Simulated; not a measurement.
# C₅H₈: a spread of methods and bases, part 2 of 2

Gaussian basis; the settings change from run to run.

**8. wB97X/aug-cc-pVTZ**

Options: multiplicity 3, atoms shaken by 0.15 Å, a grid of angular degree 47.

Input file in.yaml:

```yaml
crystal:
  periodic: [false, false, false]
  atoms:
    - {symbol: C, position_ang: [-2.142980, -0.217440, -0.521075]}
    - {symbol: C, position_ang: [-0.970907, 0.613486, 0.531526]}
    - {symbol: C, position_ang: [0.565983, 0.053616, 0.472417]}
    - {symbol: C, position_ang: [1.243168, 0.556851, 1.170410]}
    - {symbol: C, position_ang: [0.986567, -0.892571, -0.849486]}
    - {symbol: H, position_ang: [-2.875255, 0.233779, -0.097084]}
    - {symbol: H, position_ang: [-1.645347, -0.737697, -1.336595]}
    - {symbol: H, position_ang: [-1.190119, 1.463506, 1.181288]}
    - {symbol: H, position_ang: [1.071339, 1.343348, 1.821833]}
    - {symbol: H, position_ang: [2.486767, 0.530792, 1.092922]}
    - {symbol: H, position_ang: [1.508307, -1.033730, -0.785893]}
    - {symbol: H, position_ang: [0.432383, -0.412675, -1.692970]}
    - {symbol: H, position_ang: [0.266986, -1.583079, -0.820600]}
basis:
  gaussian: {orbitals: aug-cc-pVTZ, final_grid: {core_spheres: 20, valence_spheres: 16, degree: 47}}
magnetization: {spin_polarized: true, initial_magnetization: 2}
hamiltonian: {xc: {name: wB97X}}
output: {forces: true}
```

Command:

```console
$ dft run in.yaml --threads 4 --pin off --events-out ev --progress --plain --max-ram 10444MiB
```

What it wrote:

```text
Functional definition: wB97X
  name "wB97X"
  cite "Chai & Head-Gordon, J. Chem. Phys. 128, 084106 (2008) doi:10.1063/1.2834918"
  cite "Becke, J. Chem. Phys. 107, 8554 (1997) doi:10.1063/1.475007"
  parameter omega = 0.3/bohr
  parameter cx = 0.157706
  parameter cx1 = 0.726479
  parameter cx2 = 1.04760
  parameter cx3 = -5.70635
  parameter cx4 = 13.2794
  parameter css1 = -4.33879
  parameter css2 = 18.2308
  parameter css3 = -31.7430
  parameter css4 = 17.2901
  parameter cos1 = 2.37031
  parameter cos2 = -11.3995
  parameter cos3 = 6.58405
  parameter cos4 = -3.78132
  # The coefficients of nought are those of the uniform gas.
  exchange = spin_sum(e_x_unif_sr(omega)*poly(b97_u_x, 1 - cx, cx1, cx2, cx3, cx4)) + cx*exact_x_sr(omega)
      + exact_x_lr(omega)
  correlation = spin_sum(e_c_pw_same_spin*poly(b97_u_same, 1, css1, css2, css3, css4))
      + integral(e_c_pw_opposite_spin*poly(b97_u_opposite, 1, cos1, cos2, cos3, cos4))
1497 factors; their error is unknown
637 factors; integrals over basis functions are off by at most 2.6e-5 eV
mean field evaluation 1: about -5275.4812 eV, gradient 5.1e1 eV
mean field evaluation 2: about -5281.2560 eV, gradient 3.6e1 eV
mean field evaluation 4: about -5286.8333 eV, gradient 2.1e0 eV
mean field evaluation 8: about -5286.8650 eV, gradient 8.8e-2 eV
mean field evaluation 16: about -5286.8319 eV, gradient 7.2e-3 eV
mean field -5286.83185818 eV, -194.2874872449 hartree, gradient 5.4e-5 eV, S^2 2.011658; 0 other end points of the search recorded, 0 dependent functions left out
the calculation of the forces begins
reference -5286.83180999 eV, -194.2874854738 hartree; 20, 18 occupied and 394, 396 virtual orbitals, 1497 factors
Total energy: -5286.83180999 eV, -194.2874854738 hartree
Atom 0 at    -2.142980    -0.217440    -0.521075 Å, force     8.352348     0.066212     1.129319 eV/Å
Atom 1 at    -0.970907     0.613486     0.531526 Å, force     1.728099    -3.925822    -2.841887 eV/Å
Atom 2 at     0.565983     0.053616     0.472417 Å, force   -19.302939   -11.191344   -18.904360 eV/Å
Atom 3 at     1.243168     0.556851     1.170410 Å, force    21.871597    11.412362    15.383878 eV/Å
Atom 4 at     0.986567    -0.892571    -0.849486 Å, force  -120.783537    36.621939   -10.976013 eV/Å
Atom 5 at    -2.875255     0.233779    -0.097084 Å, force    -6.216862     1.764647     1.115632 eV/Å
Atom 6 at    -1.645347    -0.737697    -1.336595 Å, force    -1.227145     0.321932     0.033387 eV/Å
Atom 7 at    -1.190119     1.463506     1.181288 Å, force    -0.150035    -0.289116    -0.342770 eV/Å
Atom 8 at     1.071339     1.343348     1.821833 Å, force    -0.947504     1.099793     1.549295 eV/Å
Atom 9 at     2.486767     0.530792     1.092922 Å, force    -3.042538    -0.534623     0.165463 eV/Å
Atom 10 at     1.508307    -1.033730    -0.785893 Å, force   119.103670   -32.028523    12.663118 eV/Å
Atom 11 at     0.432383    -0.412675    -1.692970 Å, force     2.291826     0.488634     0.197177 eV/Å
Atom 12 at     0.266986    -1.583079    -0.820600 Å, force    -1.676979    -3.806092     0.827762 eV/Å
Dipole moment:    -0.054795     0.051993    -0.097673 e Å
```

Run time: 54 s. Hardware: 4 threads of Arm Neoverse V1, shared host; peak memory 3 GiB.

Largest force 126.690 eV/Å, dipole 0.59 D, ⟨S²⟩ 2.012.

**9. SPW92/def2-mTZVPP**

Set apart from the defaults: coordinates scaled by 1.05, high accuracy, the search for lower states set to full.

Input file in.yaml:

```yaml
crystal:
  periodic: [false, false, false]
  atoms:
    - {symbol: C, position_ang: [-2.040487, 0.068248, -0.438059]}
    - {symbol: C, position_ang: [-1.017018, 0.519883, 0.401077]}
    - {symbol: C, position_ang: [0.461185, 0.132802, 0.292792]}
    - {symbol: C, position_ang: [1.385471, 0.662930, 1.205390]}
    - {symbol: C, position_ang: [0.898713, -0.854332, -0.847530]}
    - {symbol: H, position_ang: [-3.115906, 0.406464, -0.287826]}
    - {symbol: H, position_ang: [-1.843496, -0.649973, -1.299017]}
    - {symbol: H, position_ang: [-1.273958, 1.240103, 1.249111]}
    - {symbol: H, position_ang: [1.056825, 1.377843, 2.028569]}
    - {symbol: H, position_ang: [2.491515, 0.399409, 1.156578]}
    - {symbol: H, position_ang: [2.024952, -1.054303, -0.807988]}
    - {symbol: H, position_ang: [0.643849, -0.426353, -1.882578]}
    - {symbol: H, position_ang: [0.349878, -1.859154, -0.755083]}
basis:
  gaussian: {orbitals: def2-mTZVPP}
hamiltonian: {xc: {name: SPW92}}
accuracy: high
scf: {lower_state_search: full}
```

The command is unchanged.

What it wrote:

```text
Functional definition: SPW92
  name "SPW92"
  cite "Dirac, Proc. Camb. Phil. Soc. 26, 376 (1930) doi:10.1017/S0305004100016108"
  cite "Slater, Phys. Rev. 81, 385 (1951) doi:10.1103/PhysRev.81.385"
  cite "Perdew & Wang, Phys. Rev. B 45, 13244 (1992) doi:10.1103/PhysRevB.45.13244"
  exchange = slater_x
  correlation = pw_c
3110 factors; integrals over basis functions are off by at most 2.1e-8 eV
mean field evaluation 1: about -5250.2440 eV, gradient 7.6e1 eV
mean field evaluation 2: about -5250.2445 eV, gradient 7.6e1 eV
mean field evaluation 4: about -5263.5202 eV, gradient 2.5e1 eV
mean field evaluation 8: about -5265.1556 eV, gradient 8.6e-1 eV
mean field evaluation 16: about -5265.1574 eV, gradient 9.5e-5 eV
mean field -5265.15738802 eV, -193.4909651580 hartree, gradient 1.4e-8 eV, S^2 0.000000; 0 other end points of the search recorded, 0 dependent functions left out
reference -5265.15739154 eV, -193.4909652872 hartree; 19, 19 occupied and 116, 116 virtual orbitals, 3110 factors
Total energy: -5265.15739154 eV, -193.4909652872 hartree
```

Run time: 3.2 s. Hardware: 4 threads of Arm Neoverse V1, shared host.

**10. B2GP-PLYP/aug-pcseg-2**

Input file in.yaml:

```yaml
crystal:
  periodic: [false, false, false]
  atoms:
    - {symbol: C, position_ang: [-1.943321, 0.064998, -0.417199]}
    - {symbol: C, position_ang: [-0.968588, 0.495127, 0.381978]}
    - {symbol: C, position_ang: [0.439224, 0.126478, 0.278849]}
    - {symbol: C, position_ang: [1.319496, 0.631362, 1.147990]}
    - {symbol: C, position_ang: [0.855917, -0.813649, -0.807171]}
    - {symbol: H, position_ang: [-2.967529, 0.387109, -0.274120]}
    - {symbol: H, position_ang: [-1.755711, -0.619022, -1.237159]}
    - {symbol: H, position_ang: [-1.213293, 1.181050, 1.189629]}
    - {symbol: H, position_ang: [1.006500, 1.312232, 1.931970]}
    - {symbol: H, position_ang: [2.372871, 0.380390, 1.101503]}
    - {symbol: H, position_ang: [1.928526, -1.004099, -0.769512]}
    - {symbol: H, position_ang: [0.613190, -0.406050, -1.792931]}
    - {symbol: H, position_ang: [0.333217, -1.770623, -0.719127]}
basis:
  gaussian: {orbitals: aug-pcseg-2}
hamiltonian: {xc: {name: B2GP-PLYP}}
```

Same command.

What it wrote:

```text
Functional definition: B2GP-PLYP
  name "B2GP-PLYP"
  cite "Karton, Tarnopolsky, Lamère, Schatz & Martin, J. Phys. Chem. A 112, 12868 (2008) doi:10.1021/jp801805p"
  cite "Becke, Phys. Rev. A 38, 3098 (1988) doi:10.1103/PhysRevA.38.3098"
  cite "Lee, Yang & Parr, Phys. Rev. B 37, 785 (1988) doi:10.1103/PhysRevB.37.785"
  parameter a = 0.65
  parameter c = 0.36
  exchange = (1 - a)*b88_x + a*exact_x
  correlation = (1 - c)*lyp_c + c*(mp2_os + mp2_ss)
2476 factors; integrals over basis functions are off by at most 1.2e-3 eV
mean field evaluation 1: about -5294.3068 eV, gradient 5.1e1 eV
mean field evaluation 2: about -5294.4579 eV, gradient 5.1e1 eV
mean field evaluation 4: about -5300.9098 eV, gradient 5.6e0 eV
mean field evaluation 8: about -5300.9904 eV, gradient 7.3e-2 eV
mean field evaluation 16: about -5300.9904 eV, gradient 2.6e-5 eV
mean field -5300.99037698 eV, -194.8078032135 hartree, gradient 2.8e-6 eV, S^2 0.000000; 0 other end points of the search recorded, 0 dependent functions left out
5 core orbitals not correlated: weight in the atoms' cores, before any rotation towards them, 1.000 or more for the frozen orbitals, at most 0.000 for the correlated occupied ones
reference -5300.99053461 eV, -194.8078090064 hartree; 14, 14 occupied and 395, 395 virtual orbitals, 2476 factors
second order -25.93867438 eV of doubles, -0.00000000 eV of singles
Total energy: -5310.32845738 eV, -195.1509713389 hartree
```

Run time: 25 s. Hardware: 4 threads of Arm Neoverse V1, shared host; peak memory 2 GiB.

**11. All runs side by side**

| level | charge | multiplicity | geometry | functions | energy (eV) | time |
| --- | --- | --- | --- | --- | --- | --- |
| wB97X/x2c-TZVPPall | 0 | 1 | shaken | 267 | -5316.571 | 7 s |
| RPBE/cc-pVTZ | 0 | 3 | relaxed | 262 | -5314.536 | 4.4 s |
| wB97/x2c-TZVPPall | 0 | 1 | relaxed | 267 | -5317.430 | 26 s |
| wB97M-V/pcseg-2 | 0 | 1 | shaken | 262 | -5313.290 | 10 s |
| HSE06/6-31G* | 0 | 1 | relaxed | 91 | -5307.660 | 2.2 s |
| B2PLYP/aug-pcseg-2 | 0 | 1 | relaxed | 414 | -5311.468 | 24 s |
| wB97X/aug-cc-pVTZ | 0 | 3 | shaken | 414 | -5286.832 | 54 s |
| SPW92/def2-mTZVPP | 0 | 1 | scaled | 135 | -5265.157 | 3.2 s |
| B2GP-PLYP/aug-pcseg-2 | 0 | 1 | relaxed | 414 | -5310.328 | 25 s |

**12. Summary of results**

The summary covers parts 1 to 2.

| quantity | value |
| --- | --- |
| runs | 9 |
| quickest | HSE06/6-31G*, 2.2 s |
| slowest | wB97X/aug-cc-pVTZ, 54 s |
| spread of total energies, same state and geometry | 9.8 eV |
| dipole, same state and geometry | 0.24 to 0.27 D |

Run time spans a factor of 24, from HSE06/6-31G* to wB97X/aug-cc-pVTZ. The jobs differ in tasks and options as well as level. Total energies at one charge and spin differ by 10 eV between levels, so only differences within one level mean anything. At the PBE0-D4/def2-TZVP geometry and in the same state, runs without warnings or point charges leave forces up to 0.60 eV/Å (wB97/x2c-TZVPPall).
